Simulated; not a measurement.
# C₂H₅F₂NO: single points with varied inputs, part 2 of 2

Gaussian basis; the settings change from run to run.

**7. HSE06/6-31++G****

Set apart from the defaults: multiplicity 3, atoms shaken by 0.08 Å.

in.yaml

```yaml
crystal:
  periodic: [false, false, false]
  atoms:
    - {symbol: N, position_ang: [0.096033, -1.720587, -0.570493]}
    - {symbol: C, position_ang: [0.264625, -0.579579, 0.037687]}
    - {symbol: F, position_ang: [1.718315, -0.203390, 0.139129]}
    - {symbol: O, position_ang: [-0.576167, 0.240308, -0.421572]}
    - {symbol: C, position_ang: [-0.416043, 1.539516, 0.107257]}
    - {symbol: F, position_ang: [-1.041028, 1.654790, 1.251349]}
    - {symbol: H, position_ang: [0.672215, -2.538157, -0.059176]}
    - {symbol: H, position_ang: [0.074038, -1.705348, -1.336638]}
    - {symbol: H, position_ang: [0.105897, -0.681906, 1.223318]}
    - {symbol: H, position_ang: [0.452090, 1.905110, 0.370868]}
    - {symbol: H, position_ang: [-1.132110, 2.143254, -0.437450]}
basis:
  gaussian: {orbitals: "6-31++G**"}
magnetization: {spin_polarized: true, initial_magnetization: 2}
hamiltonian: {xc: {name: HSE06}}
output: {forces: true}
```

Command:

```bash
$ dft run in.yaml --threads 4 --pin off --events-out ev --progress --plain --max-ram 10444MiB
```

The program printed:

```text
Functional definition: HSE06
  name "HSE06"
  cite "Heyd, Scuseria & Ernzerhof, J. Chem. Phys. 118, 8207 (2003) doi:10.1063/1.1564060"
  cite "Krukau, Vydrov, Izmaylov & Scuseria, J. Chem. Phys. 125, 224106 (2006) doi:10.1063/1.2404663"
  cite "Heyd & Scuseria, J. Chem. Phys. 120, 7274 (2004) doi:10.1063/1.1668634"
  cite "Ernzerhof & Perdew, J. Chem. Phys. 109, 3313 (1998) doi:10.1063/1.476928"
  cite "Perdew, Burke & Ernzerhof, Phys. Rev. Lett. 77, 3865 (1996) doi:10.1103/PhysRevLett.77.3865"
  parent pbe
  parameter a = 0.25
  parameter omega = 0.11/bohr
  # The whole range is PBE's own exchange, as in plane waves. The composition of these papers is wPBEh.
  exchange = pbe_x - a*pbe_x_sr(omega) + a*exact_x_sr(omega)
  correlation = pbe_c
1259 factors; integrals over basis functions are off by at most 1.1e-3 eV
132 factors; integrals over basis functions are off by at most 6.2e-7 eV
mean field evaluation 1: about -11091.9590 eV, gradient 4.9e1 eV
mean field evaluation 2: about -11074.2103 eV, gradient 7.5e1 eV
mean field evaluation 4: about -11100.9313 eV, gradient 2.0e1 eV
mean field evaluation 8: about -11103.3494 eV, gradient 2.4e0 eV
mean field evaluation 16: about -11103.7994 eV, gradient 3.4e-2 eV
mean field evaluation 32: about -11102.4504 eV, gradient 1.1e1 eV
mean field -11103.79940191 eV, -408.0571015947 hartree, gradient 4.7e-5 eV, S^2 2.006936; 4 other end points of the search recorded, 0 dependent functions left out
the calculation of the forces begins
reference -11103.79947277 eV, -408.0571041985 hartree; 26, 24 occupied and 118, 120 virtual orbitals, 1259 factors
Total energy: -11103.79947277 eV, -408.0571041985 hartree
Atom 0 at     0.096033    -1.720587    -0.570493 Å, force     3.332887    -3.385271    24.511952 eV/Å
Atom 1 at     0.264625    -0.579579     0.037687 Å, force     2.673504     0.352577     7.724220 eV/Å
Atom 2 at     1.718315    -0.203390     0.139129 Å, force    -1.966853    -0.455805    -1.280190 eV/Å
Atom 3 at    -0.576167     0.240308    -0.421572 Å, force    -0.986775     5.122634    -2.271929 eV/Å
Atom 4 at    -0.416043     1.539516     0.107257 Å, force    -6.385450    -0.157685    -2.527100 eV/Å
Atom 5 at    -1.041028     1.654790     1.251349 Å, force    -1.959769    -0.850353     4.582907 eV/Å
Atom 6 at     0.672215    -2.538157    -0.059176 Å, force    -0.001160    -1.515885     0.420289 eV/Å
Atom 7 at     0.074038    -1.705348    -1.336638 Å, force    -1.863888    -0.283009   -27.179473 eV/Å
Atom 8 at     0.105897    -0.681906     1.223318 Å, force     0.348858    -0.544934    -1.819473 eV/Å
Atom 9 at     0.452090     1.905110     0.370868 Å, force     5.726993     1.285063    -0.339905 eV/Å
Atom 10 at    -1.132110     2.143254    -0.437450 Å, force     1.081652     0.432668    -1.821298 eV/Å
Dipole moment:    -0.398200     1.063338    -0.517343 e Å
```

Wall time 7 s (4 threads of Intel Xeon Platinum 8488C, shared host).

Largest force 27.245 eV/Å, dipole 5.99 D, ⟨S²⟩ 2.007.

**8. SPW92/def2-SVP**

in.yaml

```yaml
crystal:
  periodic: [false, false, false]
  atoms:
    - {symbol: N, position_ang: [-0.004132, -1.846916, -0.470830]}
    - {symbol: C, position_ang: [0.279977, -0.620889, 0.130346]}
    - {symbol: F, position_ang: [1.605468, -0.200414, -0.083092]}
    - {symbol: O, position_ang: [-0.552668, 0.328073, -0.435869]}
    - {symbol: C, position_ang: [-0.489215, 1.581956, 0.133424]}
    - {symbol: F, position_ang: [-1.098155, 1.580868, 1.367329]}
    - {symbol: H, position_ang: [0.588856, -2.583263, -0.117523]}
    - {symbol: H, position_ang: [0.065246, -1.787627, -1.478638]}
    - {symbol: H, position_ang: [0.174063, -0.673332, 1.217423]}
    - {symbol: H, position_ang: [0.542231, 1.912913, 0.279579]}
    - {symbol: H, position_ang: [-1.046171, 2.251931, -0.521550]}
basis:
  gaussian: {orbitals: def2-SVP}
hamiltonian: {xc: {name: SPW92}}
output: {forces: true}
```

Same command.

The program printed (excerpt; [...] marks lines left out):

```text
Functional definition: SPW92
  name "SPW92"
  cite "Dirac, Proc. Camb. Phil. Soc. 26, 376 (1930) doi:10.1017/S0305004100016108"
  cite "Slater, Phys. Rev. 81, 385 (1951) doi:10.1103/PhysRev.81.385"
  cite "Perdew & Wang, Phys. Rev. B 45, 13244 (1992) doi:10.1103/PhysRevB.45.13244"
[...]
1217 factors; their error is unknown
[...]
mean field -11036.86381412 eV, -405.5972641140 hartree, gradient 1.7e-5 eV, S^2 0.000000; 0 other end points of the search recorded, 0 dependent functions left out
[...]
reference -11036.86384168 eV, -405.5972651267 hartree; 25, 25 occupied and 84, 84 virtual orbitals, 1217 factors
Total energy: -11036.86384168 eV, -405.5972651267 hartree
Atom 0 at    -0.004132    -1.846916    -0.470830 Å, force    -0.329413     0.778750     0.626771 eV/Å
Atom 1 at     0.279977    -0.620889     0.130346 Å, force     0.137664    -0.109595    -1.039998 eV/Å
Atom 2 at     1.605468    -0.200414    -0.083092 Å, force    -0.237646     0.055986     0.045631 eV/Å
Atom 3 at    -0.552668     0.328073    -0.435869 Å, force     0.149586     0.126282     0.111621 eV/Å
Atom 4 at    -0.489215     1.581956     0.133424 Å, force    -0.644372    -0.975384     0.728189 eV/Å
Atom 5 at    -1.098155     1.580868     1.367329 Å, force     0.195377    -0.036047    -0.307551 eV/Å
Atom 6 at     0.588856    -2.583263    -0.117523 Å, force     0.373799    -0.554928     0.278898 eV/Å
Atom 7 at     0.065246    -1.787627    -1.478638 Å, force     0.004013     0.085579    -0.742724 eV/Å
Atom 8 at     0.174063    -0.673332     1.217423 Å, force    -0.111620     0.021062     0.788039 eV/Å
Atom 9 at     0.542231     1.912913     0.279579 Å, force     0.785039     0.149880     0.029563 eV/Å
Atom 10 at    -1.046171     2.251931    -0.521550 Å, force    -0.322426     0.458413    -0.518439 eV/Å
Dipole moment:     0.196878    -0.155364    -0.183504 e Å
```

Wall time 0.6 s (4 threads of Intel Xeon Platinum 8488C, shared host).

Largest force 1.377 eV/Å, dipole 1.49 D.

**9. RPA/x2c-TZVPPall**

Options: charge +1, multiplicity 2, a grid of angular degree 23, the search for lower states set to full.

Edit in.yaml of step 8 so:

```diff
@@ -15,4 +15,7 @@
 basis:
-  gaussian: {orbitals: def2-SVP}
-hamiltonian: {xc: {name: SPW92}}
-output: {forces: true}
+  gaussian: {orbitals: x2c-TZVPPall, final_grid: {core_spheres: 8, valence_spheres: 7, degree: 23}}
+total_charge: 1
+magnetization: {spin_polarized: true, initial_magnetization: 1}
+hamiltonian: {xc: {name: r2SCAN}}
+correlation: {method: rpa}
+scf: {lower_state_search: full}
```

The command is unchanged.

The program printed (excerpt; [...] marks lines left out):

```text
Functional definition: r2SCAN
  name "r2SCAN"
  cite "Furness, Kaplan, Ning, Perdew & Sun, J. Phys. Chem. Lett. 11, 8208 (2020) doi:10.1021/acs.jpclett.0c02405"
  cite "Furness, Kaplan, Ning, Perdew & Sun, J. Phys. Chem. Lett. 11, 9248 (2020) doi:10.1021/acs.jpclett.0c03077"
  parent r2scan
[...]
1597 factors; integrals over basis functions are off by at most 1.1e-3 eV
[...]
mean field -11123.25305413 eV, -408.7720101277 hartree, gradient 1.4e-6 eV, S^2 0.755363; 9 other end points of the search recorded, 0 dependent functions left out
6 core orbitals not correlated: weight in the atoms' cores, before any rotation towards them, 1.000 or more for the frozen orbitals, at most 0.000 for the correlated occupied ones
reference -11070.50717976 eV, -406.8336349970 hartree; 19, 18 occupied and 231, 232 virtual orbitals, 1597 factors
Total energy: -11122.80195060 eV, -408.7554323787 hartree
Relativity: scalar
```

Run time: 30 s. Hardware: 4 threads of Intel Xeon Platinum 8488C, shared host; peak memory 0.89 GiB.

⟨S²⟩ 0.755.

**10. r2SCAN/def2-TZVPD**

Set apart from the defaults: multiplicity 3, D3(BJ) dispersion, high accuracy.

Edit in.yaml of step 9 so:

```diff
@@ -15,7 +15,5 @@
 basis:
-  gaussian: {orbitals: x2c-TZVPPall, final_grid: {core_spheres: 8, valence_spheres: 7, degree: 23}}
-total_charge: 1
-magnetization: {spin_polarized: true, initial_magnetization: 1}
-hamiltonian: {xc: {name: r2SCAN}}
-correlation: {method: rpa}
-scf: {lower_state_search: full}
+  gaussian: {orbitals: def2-TZVPD}
+magnetization: {spin_polarized: true, initial_magnetization: 2}
+hamiltonian: {xc: {name: r2SCAN}, dispersion: d3bj}
+accuracy: high
```

The command is unchanged.

The program printed (excerpt; [...] marks lines left out):

```text
Warning: the engine holds no damping parameters fitted to this dispersion correction and functional, so the run takes those fitted to r2scan beside the three-body term, which d3bj leaves out (hamiltonian.dispersion, under Limitations)
Functional definition: r2SCAN
  name "r2SCAN"
  cite "Furness, Kaplan, Ning, Perdew & Sun, J. Phys. Chem. Lett. 11, 8208 (2020) doi:10.1021/acs.jpclett.0c02405"
  cite "Furness, Kaplan, Ning, Perdew & Sun, J. Phys. Chem. Lett. 11, 9248 (2020) doi:10.1021/acs.jpclett.0c03077"
  parent r2scan
[...]
4589 factors; integrals over basis functions are off by at most 4.0e-9 eV
[...]
mean field -11119.02552903 eV, -408.6166514455 hartree, gradient 3.6e-8 eV, S^2 2.005320; 4 other end points of the search recorded, 0 dependent functions left out
reference -11119.02553632 eV, -408.6166517136 hartree; 26, 24 occupied and 250, 252 virtual orbitals, 4589 factors
Total energy: -11119.07362581 eV, -408.6184189696 hartree
```

It took 31 s on 4 threads of Intel Xeon Platinum 8488C, shared host; peak memory 2.7 GiB.

⟨S²⟩ 2.005.

**11. The runs in one table**

| level | charge | multiplicity | geometry | functions | energy (eV) | time |
| --- | --- | --- | --- | --- | --- | --- |
| CAM-B3LYP/def2-TZVPP | 0 | 3 | shaken | 256 | -11120.262 | 69 s |
| B97M-V/aug-cc-pVDZ | 0 | 1 | relaxed | 183 | -11125.071 | 4.9 s |
| wB97X-V/aug-pcseg-2 | 0 | 3 | relaxed | 391 | -11120.386 | 35 s |
| r2SCAN/def2-SVP | 0 | 3 | relaxed | 109 | -11104.723 | 4.1 s |
| LC-wPBE/x2c-TZVPPall | 0 | 1 | relaxed, point charge | 256 | -11132.857 | 2.4 s |
| HSE06/6-31++G** | 0 | 3 | shaken | 144 | -11103.799 | 7 s |
| SPW92/def2-SVP | 0 | 1 | relaxed | 109 | -11036.864 | 0.6 s |
| RPA/x2c-TZVPPall | 1 | 2 | relaxed | 256 | -11122.802 | 30 s |
| r2SCAN/def2-TZVPD | 0 | 3 | relaxed | 276 | -11119.074 | 31 s |

**12. What came out**

This closing draws on all 2 parts.

| quantity | value |
| --- | --- |
| runs | 9 |
| quickest | SPW92/def2-SVP, 0.6 s |
| slowest | CAM-B3LYP/def2-TZVPP, 69 s |
| spread of total energies, same state and geometry | 88.2 eV |
| dipole, same state and geometry | 1.30 to 1.49 D |

**Reading.** CAM-B3LYP/def2-TZVPP took 114 times as long as SPW92/def2-SVP. The jobs differ in tasks and options as well as level. Total energies at one charge and spin differ by 88 eV between levels, so only differences within one level mean anything. At the PBE0-D4/def2-TZVP geometry and in the same state, runs without warnings or point charges leave forces up to 1.38 eV/Å (SPW92/def2-SVP).
